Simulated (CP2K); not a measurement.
# A workflow on triplet H2O2

Wanted: a series of 11 runs (U-revPBE/DZVP-GTH, revPBE/aug-DZVP-GTH, U-revPBE/aug-DZVP-GTH, revPBE/TZV2P-GTH, U-revPBE/TZV2P-GTH, revPBE/aug-TZV2P-GTH, U-revPBE/aug-TZV2P-GTH, revPBE/QZV2P-GTH, and more) of H2O2. 

The results are computed with CP2K 2026.2.

**What is known from experiment.**

Hydrogen peroxide is a twisted chain in which a single O–O bond joins two hydroxyl groups turned out of a common plane. In the gas the O–O bond is 1.4518 ± 0.0006 Å long and the O–H bond 0.962 ± 0.001 Å, with an H–O–O angle of 100.0 ± 0.1° and a dihedral angle of 113.7 ± 0.2° [2]. These are equilibrium parameters, fitted to the rotational constants of HOOH, HOOD and DOOD after coupled-cluster corrections for vibration [2]. They can be compared directly with a computed minimum, though they are not wholly independent of theory.

The measured rotational constants describe the vibrating molecule. For the ground state of HOOH, A, B and C are 301730.35, 26168.41 and 25158.11 MHz, and for DOOD 165084.51, 23328.73 and 22018.50 MHz, all quoted from earlier work [2]. Vibrational averaging places them below the constants of the static equilibrium structure, so a calculation at the minimum should give larger ones.

The two hydroxyl groups can also tunnel through the trans barrier between mirror-image forms, which splits the ground state. In HOOD, studied by submillimetre and far-infrared spectroscopy in a flowing gas of mixed isotopologues at room temperature, the splitting is 173461.54 ± 0.02 MHz [2], or roughly 6 cm⁻¹. The fit includes interaction between the two sublevels and gives each its own constants: A, B and C are 212836.71, 24848.38 and 23397.99 MHz in the lower, and 212665.34, 24812.97 and 23447.92 MHz in the upper, with fit uncertainties below 0.1 MHz [2]. A static calculation has no such splitting; it appears only when the torsional motion is solved on the potential. It also depends strongly on isotope, and in HOOH is roughly twice as large.

The infrared bands belong to H₂O₂ in ices and are doubtful as frequencies of the free molecule. After electron-irradiated water ice had been warmed to 170 K and most of the water had sublimed, the residue showed the asymmetric bend at 1389 cm⁻¹, the symmetric bend at 1454 cm⁻¹ and their combination at 2848 cm⁻¹ [3]. In the crystalline water ice at 12 K the combination band lay at 2851 ± 2 cm⁻¹ and was about 45 cm⁻¹ wide [3]. Hydrogen bonding stiffens the bends, the asymmetric one most, and so puts them well above their gas-phase positions. H₂¹⁸O₂, formed at 10 K in an ice grown from acetylene, ¹⁸O₂ and hydrogen atoms, absorbed at 832 and 1384 cm⁻¹ in reflection–absorption spectra [1]; the lower band is probably the O–O stretch.

Sources

[1] "Formation of complex molecules in translucent clouds: Acetaldehyde, vinyl alcohol, ketene, and ethanol via nonenergetic processing of C2H2 ice" (2020, arXiv:2002.06971)
[2] "Accidental Interaction in the Torsional Spectrum of Singly Deuterated Hydrogen Peroxide HOOD" (2021, arXiv:2105.09186)
[3] "Formation of Hydrogen, Oxygen, and Hydrogen Peroxide in Electron Irradiated Crystalline Water Ice" (2005, arXiv:astro-ph/0511548)

This is context; the session makes no direct comparison.

## 1. The structure to begin with

H2O2: 4 atoms, total charge 0, spin state triplet. SMILES of the parent species: `OO`. Geometry: relaxed at PBE0-D4/def2-TZVP. That shape belongs to the parent species and isn't relaxed for this state.

Bond lengths: O1–O2 1.426 Å, O1–H3 0.965 Å, O2–H4 0.965 Å. Angles: O1–O2–H4 101.1°, O2–O1–H3 101.1°.

## 2. Energy and forces at U-revPBE/DZVP-GTH (core potential) (run 1)

molecule.inp

```
&GLOBAL
  PROJECT molecule
  RUN_TYPE ENERGY_FORCE
  PRINT_LEVEL MEDIUM
&END GLOBAL
&FORCE_EVAL
  METHOD QS
  &DFT
    BASIS_SET_FILE_NAME GTH_BASIS_SETS
    POTENTIAL_FILE_NAME GTH_POTENTIALS
    MULTIPLICITY 3
    UKS T
    &QS
      METHOD GPW
      EPS_DEFAULT 1.0E-10
    &END QS
    &MGRID
      CUTOFF 400
      REL_CUTOFF 50
      NGRIDS 4
    &END MGRID
    # isolated system
    &POISSON
      PERIODIC NONE
      POISSON_SOLVER MULTIPOLE
    &END POISSON
    # self-consistent field
    &SCF
      SCF_GUESS ATOMIC
      EPS_SCF 1.0E-06
      MAX_SCF 30
      &OT
        MINIMIZER DIIS
        PRECONDITIONER FULL_ALL
      &END OT
      &OUTER_SCF
        EPS_SCF 1.0E-06
        MAX_SCF 8
      &END OUTER_SCF
    &END SCF
    # exchange and correlation
    &XC
      &XC_FUNCTIONAL
        &GGA_X_PBE_R
        &END GGA_X_PBE_R
        &GGA_C_PBE
        &END GGA_C_PBE
      &END XC_FUNCTIONAL
    &END XC
    # extra output
    &PRINT
      &MOMENTS
        PERIODIC F
        REFERENCE COM
        MAX_MOMENT 1
      &END MOMENTS
      &MO_CUBES
        NLUMO 1
        NHOMO -1
        WRITE_CUBE F
      &END MO_CUBES
      &HIRSHFELD OFF
      &END HIRSHFELD
    &END PRINT
  &END DFT
  # structure
  &SUBSYS
    &CELL
      ABC 8.9 10.3 9.4
      PERIODIC NONE
    &END CELL
    &COORD
      O     -0.486800    -0.581100     0.030600
      O      0.048300     0.728400     0.206900
      H      0.186400    -1.117000     0.467400
      H      0.252100     0.969800    -0.704900
    &END COORD
    &TOPOLOGY
      &CENTER_COORDINATES
      &END CENTER_COORDINATES
    &END TOPOLOGY
    &KIND O
      BASIS_SET DZVP-GTH-q6
      POTENTIAL GTH-PBE-q6
    &END KIND
    &KIND H
      BASIS_SET DZVP-GTH-q1
      POTENTIAL GTH-PBE-q1
    &END KIND
  &END SUBSYS
  # extra output
  &PRINT
    &FORCES ON
    &END FORCES
  &END PRINT
&END FORCE_EVAL
```

On the command line:

```console
$ OMP_NUM_THREADS=2 cp2k.psmp -i molecule.inp -o molecule.out
```

The log of the run, cut to the lines that bear on the results:

```text
CP2K| version string:                                       CP2K version 2026.2
[...]
 GLOBAL| Method name                                                        CP2K
[...]
 GLOBAL| Run type                                                   ENERGY_FORCE
[...]
 DFT| Spin unrestricted (spin-polarized) Kohn-Sham calculation               UKS
 DFT| Multiplicity                                                             3
[...]
 DFT| Charge                                                                   0
[...]
 FUNCTIONAL| GGA_X_PBE_R:
[...]
 FUNCTIONAL| GGA_C_PBE:
[...]
 QS| Method:                                                                 GPW
[...]
 QS| Density cutoff [a.u.]:                                                200.0
[...]
 QS| Relative density cutoff [a.u.]:                                        25.0
[...]
                             - Atoms:                                          4
[...]
                             - Spherical basis functions:                     36
[...]
 Number of electrons:                                                          8
[...]
     1 OT DIIS     0.15E+00    1.4     0.15292353       -31.2144178121 -3.12E+01
[...]
     2 OT DIIS     0.15E+00    1.6     0.00000080       -32.9797028208 -8.49E-11
  *** SCF run converged in     2 steps ***
[...]
  Overlap energy of the core charge distribution:               0.00000005150785
  Self energy of the core charge distribution:                -85.87336207573652
  Core Hamiltonian energy:                                     25.21665365929619
  Hartree energy:                                              35.43885284046517
  Exchange-correlation energy:                                 -7.76184729635575
  Total energy:                                               -32.97970282082306
[...]
                     Mulliken Population Analysis
 #  Atom  Element  Kind  Atomic population (alpha,beta) Net charge  Spin moment
       1     O        1         3.566968     2.622458    -0.189426     0.944511
       2     O        1         3.566770     2.621779    -0.188549     0.944991
       3     H        2         0.433074     0.377863     0.189063     0.055211
       4     H        2         0.433187     0.377900     0.188912     0.055287
 # Total charge and spin        8.000000     6.000000     0.000000     2.000000
[...]
  Dipole moment [Debye]
    X=  0.1272386E+01 Y= -0.4268268E+00 Z= -0.6882883E+00  Total=      1.5082734
[...]
 HOMO - LUMO gap [eV] :    1.323363
[...]
 ENERGY| Total FORCE_EVAL ( QS ) energy [hartree]            -32.979702820898822
 FORCES| Atomic forces [hartree/bohr]
 FORCES|   Atom     x               y               z               |f|
 FORCES|      1 -1.10123193E-01 -2.66277981E-01 -6.04391568E-02   2.94421420E-01
 FORCES|      2  1.26425119E-01  2.56843585E-01  4.93411080E-02   2.90493516E-01
 FORCES|      3 -1.78560522E-03 -2.25502289E-02  3.16839740E-02   3.89303920E-02
 FORCES|      4 -1.43785361E-02  2.79746403E-02 -2.29100417E-02   3.89126305E-02
 FORCES| Sum     1.37784577E-04 -4.00998518E-03 -2.32411643E-03
 FORCES| Total atomic force                                       4.63686132E-03
[...]
```

It took 55 s on 2 threads of Intel Xeon Platinum 8488C (Sapphire Rapids), shared host; peak memory 0.96 GiB.

## 3. The singlet: energy and forces at revPBE/aug-DZVP-GTH (core potential) (run 2)

gas.inp

```
&GLOBAL
 PROJECT_NAME gas
 RUN_TYPE ENERGY_FORCE
 PRINT_LEVEL MEDIUM
&END GLOBAL
&FORCE_EVAL
 METHOD Quickstep
 &DFT
  BASIS_SET_FILE_NAME GTH_BASIS_SETS
  POTENTIAL_FILE_NAME GTH_POTENTIALS
  &QS
   METHOD GPW
   EPS_DEFAULT 1.0E-10
  &END QS
  &MGRID
   CUTOFF 400
   REL_CUTOFF 50
   NGRIDS 4
  &END MGRID
  &POISSON
   PERIODIC NONE
   POISSON_SOLVER MULTIPOLE
  &END POISSON
  &SCF
   SCF_GUESS ATOMIC
   EPS_SCF 1.0E-06
   MAX_SCF 80
   ADDED_MOS 5
   &DIAGONALIZATION
    ALGORITHM STANDARD
   &END DIAGONALIZATION
   &MIXING
    METHOD PULAY_MIXING
    ALPHA 0.2
    NBUFFER 8
   &END MIXING
  &END SCF
  &XC
   &XC_FUNCTIONAL
    &GGA_X_PBE_R
    &END GGA_X_PBE_R
    &GGA_C_PBE
    &END GGA_C_PBE
   &END XC_FUNCTIONAL
  &END XC
  &PRINT
   &MOMENTS
    PERIODIC F
    REFERENCE COM
    MAX_MOMENT 1
   &END MOMENTS
   &MO ON
    ENERGIES T
    OCCUPATION_NUMBERS T
    NDIGITS 6
    &EACH
     QS_SCF 0
    &END EACH
    ADD_LAST NUMERIC
   &END MO
   &HIRSHFELD OFF
   &END HIRSHFELD
  &END PRINT
 &END DFT
 &SUBSYS
  &CELL
   ABC 8.9 10.3 9.4
   PERIODIC NONE
  &END CELL
  &COORD
   O     -0.486800    -0.581100     0.030600
   O      0.048300     0.728400     0.206900
   H      0.186400    -1.117000     0.467400
   H      0.252100     0.969800    -0.704900
  &END COORD
  &TOPOLOGY
   &CENTER_COORDINATES
   &END CENTER_COORDINATES
  &END TOPOLOGY
  &KIND O
   BASIS_SET aug-DZVP-GTH-q6
   POTENTIAL GTH-PBE-q6
  &END KIND
  &KIND H
   BASIS_SET aug-DZVP-GTH-q1
   POTENTIAL GTH-PBE-q1
  &END KIND
 &END SUBSYS
 &PRINT
  &FORCES ON
  &END FORCES
 &END PRINT
&END FORCE_EVAL
```

On the command line:

```console
$ OMP_NUM_THREADS=2 cp2k.psmp gas.inp > gas.out
```

The log of the run, cut to the lines that bear on the results:

```text
CP2K| version string:                                       CP2K version 2026.2
[...]
 GLOBAL| Method name                                                        CP2K
[...]
 GLOBAL| Run type                                                   ENERGY_FORCE
[...]
 DFT| Spin restricted Kohn-Sham (RKS) calculation                            RKS
 DFT| Multiplicity                                                             1
[...]
 DFT| Charge                                                                   0
[...]
 FUNCTIONAL| GGA_X_PBE_R:
[...]
 FUNCTIONAL| GGA_C_PBE:
[...]
 QS| Method:                                                                 GPW
[...]
 QS| Density cutoff [a.u.]:                                                200.0
[...]
 QS| Relative density cutoff [a.u.]:                                        25.0
[...]
                             - Atoms:                                          4
[...]
                             - Spherical basis functions:                     52
[...]
 Number of electrons:                                                         14
[...]
     1 NoMix/Diag. 0.20E+00    0.9     1.09490021       -33.1142098779 -3.31E+01
[...]
    19 Pulay/Diag. 0.20E+00    1.2     0.00000085       -33.1676582960 -8.00E-08
  *** SCF run converged in    19 steps ***
[...]
  Overlap energy of the core charge distribution:               0.00000005150785
  Self energy of the core charge distribution:                -85.87336207573652
  Core Hamiltonian energy:                                     24.79985557137486
  Hartree energy:                                              35.62339244083365
  Exchange-correlation energy:                                 -7.71754428398202
  Total energy:                                               -33.16765829600219
[...]
 ENERGY| Total FORCE_EVAL ( QS ) energy [hartree]            -33.167658354268951
 FORCES| Atomic forces [hartree/bohr]
 FORCES|   Atom     x               y               z               |f|
 FORCES|      1 -2.11172693E-02 -1.61211304E-02 -9.89759384E-03   2.83512305E-02
 FORCES|      2  6.81772465E-03  1.80305325E-02  1.59584364E-02   2.50250507E-02
 FORCES|      3  1.14506757E-02 -9.96152550E-03  7.71559424E-03   1.70258732E-02
 FORCES|      4  3.64145957E-03  4.89831929E-03 -1.58725969E-02   1.70056782E-02
 FORCES| Sum     7.92590643E-04 -3.15380403E-03 -2.09616014E-03
 FORCES| Total atomic force                                       3.86892325E-03
[...]
```

It took 25 s on 2 threads of Intel Xeon Platinum 8488C (Sapphire Rapids), shared host; peak memory 1.2 GiB.

Runs 3 to 10 aren't shown in full; the table further down has their settings and results.

## 4. Energy and forces at U-revPBE/aug-QZV2P-GTH (core potential) (run 11)

mol.inp

```
&GLOBAL
    PROJECT mol
    RUN_TYPE ENERGY_FORCE
    PRINT_LEVEL MEDIUM
&END GLOBAL

&FORCE_EVAL
    METHOD Quickstep
    &DFT
        BASIS_SET_FILE_NAME GTH_BASIS_SETS
        POTENTIAL_FILE_NAME GTH_POTENTIALS
        MULTIPLICITY 3
        UKS T
        &QS
            METHOD GPW
            EPS_DEFAULT 1.0E-10
        &END QS
        &MGRID
            CUTOFF 400
            REL_CUTOFF 50
            NGRIDS 4
        &END MGRID
        &POISSON
            PERIODIC NONE
            POISSON_SOLVER MULTIPOLE
        &END POISSON
        &SCF
            SCF_GUESS ATOMIC
            EPS_SCF 1.0E-06
            MAX_SCF 30
            &OT
                MINIMIZER DIIS
                PRECONDITIONER FULL_ALL
            &END OT
            &OUTER_SCF
                EPS_SCF 1.0E-06
                MAX_SCF 8
            &END OUTER_SCF
        &END SCF
        &XC
            &XC_FUNCTIONAL
                &GGA_X_PBE_R
                &END GGA_X_PBE_R
                &GGA_C_PBE
                &END GGA_C_PBE
            &END XC_FUNCTIONAL
        &END XC
        &PRINT
            &MOMENTS
                PERIODIC F
                REFERENCE COM
                MAX_MOMENT 1
            &END MOMENTS
            &MO_CUBES
                NLUMO 1
                NHOMO -1
                WRITE_CUBE F
            &END MO_CUBES
            &HIRSHFELD OFF
            &END HIRSHFELD
        &END PRINT
    &END DFT
    &SUBSYS
        &CELL
            ABC 8.9 10.3 9.4
            PERIODIC NONE
        &END CELL
        &COORD
            O     -0.486800    -0.581100     0.030600
            O      0.048300     0.728400     0.206900
            H      0.186400    -1.117000     0.467400
            H      0.252100     0.969800    -0.704900
        &END COORD
        &TOPOLOGY
            &CENTER_COORDINATES
            &END CENTER_COORDINATES
        &END TOPOLOGY
        &KIND O
            BASIS_SET aug-QZV2P-GTH-q6
            POTENTIAL GTH-PBE-q6
        &END KIND
        &KIND H
            BASIS_SET aug-QZV2P-GTH-q1
            POTENTIAL GTH-PBE-q1
        &END KIND
    &END SUBSYS
    &PRINT
        &FORCES ON
        &END FORCES
    &END PRINT
&END FORCE_EVAL
```

On the command line:

```console
$ OMP_NUM_THREADS=2 cp2k.psmp -i mol.inp -o mol.out
```

The log of the run, cut to the lines that bear on the results:

```text
CP2K| version string:                                       CP2K version 2026.2
[...]
 GLOBAL| Method name                                                        CP2K
[...]
 GLOBAL| Run type                                                   ENERGY_FORCE
[...]
 DFT| Spin unrestricted (spin-polarized) Kohn-Sham calculation               UKS
 DFT| Multiplicity                                                             3
[...]
 DFT| Charge                                                                   0
[...]
 FUNCTIONAL| GGA_X_PBE_R:
[...]
 FUNCTIONAL| GGA_C_PBE:
[...]
 QS| Method:                                                                 GPW
[...]
 QS| Density cutoff [a.u.]:                                                200.0
[...]
 QS| Relative density cutoff [a.u.]:                                        25.0
[...]
                             - Atoms:                                          4
[...]
                             - Spherical basis functions:                     88
[...]
 Number of electrons:                                                          8
[...]
     1 OT DIIS     0.15E+00    1.8     0.07084179       -31.7685858181 -3.18E+01
[...]
     6 OT DIIS     0.15E+00    1.9     0.00000078       -33.0170710562 -1.98E-09
  *** SCF run converged in     6 steps ***
[...]
  Overlap energy of the core charge distribution:               0.00000005150785
  Self energy of the core charge distribution:                -85.87336207573652
  Core Hamiltonian energy:                                     24.91625805476636
  Hartree energy:                                              35.63811864666673
  Exchange-correlation energy:                                 -7.69808573345047
  Total energy:                                               -33.01707105624607
[...]
 ENERGY| Total FORCE_EVAL ( QS ) energy [hartree]            -33.017071056554514
 FORCES| Atomic forces [hartree/bohr]
 FORCES|   Atom     x               y               z               |f|
 FORCES|      1 -8.77742900E-02 -2.18076970E-01 -5.23153404E-02   2.40829371E-01
 FORCES|      2  1.06400184E-01  2.06879471E-01  3.98275525E-02   2.36021924E-01
 FORCES|      3 -3.67205668E-03 -1.96943567E-02  2.96304307E-02   3.57675007E-02
 FORCES|      4 -1.49495447E-02  2.60089040E-02 -1.95550288E-02   3.58099305E-02
 FORCES| Sum     4.29210688E-06 -4.88295161E-03 -2.41238591E-03
 FORCES| Total atomic force                                       5.44636031E-03
[...]
```

Wall time 76 s (2 threads of Intel Xeon Platinum 8488C (Sapphire Rapids), shared host); peak memory 0.95 GiB.

## 5. All runs side by side

```tsv
run	level	iteration cap	solver	partner	energy (Eh)	dipole moment (D)	HOMO energy (eV)	⟨S²⟩	wall time
1	U-revPBE/DZVP-GTH (core potential)	30	OT	triplet	-32.979703	1.51	-1.10	2.005	55 s
2	revPBE/aug-DZVP-GTH (core potential)	80	DIAG	base	-33.167658	1.81	-6.39	–	25 s
3	U-revPBE/aug-DZVP-GTH (core potential)	30	OT	triplet	-32.994383	1.34	-2.22	2.005	2.2 min
4	revPBE/TZV2P-GTH (core potential)	80	DIAG	base	-33.185499	1.77	-6.25	–	21 s
5	U-revPBE/TZV2P-GTH (core potential)	30	OT	triplet	-33.007178	1.44	-1.46	2.006	68 s
6	revPBE/aug-TZV2P-GTH (core potential)	80	DIAG	base	-33.186840	1.71	-6.34	–	27 s
7	U-revPBE/aug-TZV2P-GTH (core potential)	30	OT	triplet	-33.014989	1.27	-2.21	2.005	81 s
8	revPBE/QZV2P-GTH (core potential)	80	DIAG	base	-33.188384	1.76	-6.31	–	21 s
9	U-revPBE/QZV2P-GTH (core potential)	30	OT	triplet	-33.012646	1.44	-1.73	2.006	77 s
10	revPBE/aug-QZV2P-GTH (core potential)	80	DIAG	base	-33.188815	1.71	-6.34	–	28 s
11	U-revPBE/aug-QZV2P-GTH (core potential)	30	OT	triplet	-33.017071	1.26	-2.22	2.006	76 s
```

## 6. Summary of results

| quantity | value |
| --- | --- |
| run 11, U-revPBE/aug-QZV2P-GTH: total energy | -33.01707 Eh |
| run 11, U-revPBE/aug-QZV2P-GTH: dipole moment | 1.26 D |
| run 11, U-revPBE/aug-QZV2P-GTH: HOMO energy (highest over α and β) | -2.22 eV |
| run 11, U-revPBE/aug-QZV2P-GTH: ⟨S²⟩ | 2.006 |
| run 11, U-revPBE/aug-QZV2P-GTH: largest force on an atom | 12.384 eV/Å |
| vertical energy of the triplet above the singlet, revPBE/aug-DZVP-GTH | 4.715 eV |
| vertical energy of the triplet above the singlet, revPBE/TZV2P-GTH | 4.852 eV |
| vertical energy of the triplet above the singlet, revPBE/aug-TZV2P-GTH | 4.676 eV |
| vertical energy of the triplet above the singlet, revPBE/QZV2P-GTH | 4.782 eV |
| vertical energy of the triplet above the singlet, revPBE/aug-QZV2P-GTH | 4.673 eV |

**Reading.** At revPBE/aug-DZVP-GTH: at this shape the triplet lies 4.72 eV (455 kJ/mol) above the singlet. At revPBE/TZV2P-GTH: at this shape the triplet lies 4.85 eV (112 kcal/mol) above the singlet. At revPBE/aug-TZV2P-GTH: at this shape the triplet lies 4.68 eV (451 kJ/mol) above the singlet. At revPBE/QZV2P-GTH: at this shape the triplet lies 4.78 eV (461 kJ/mol) above the singlet. At revPBE/aug-QZV2P-GTH: at this shape the triplet lies 4.67 eV (451 kJ/mol) above the singlet. Over runs 1, 3, 5, 7, 9, 11 the dipole moment (its size) runs from 1.26 D (U-revPBE/aug-QZV2P-GTH) to 1.51 D (U-revPBE/DZVP-GTH). All runs together took 10 min, the longest 2.2 min.
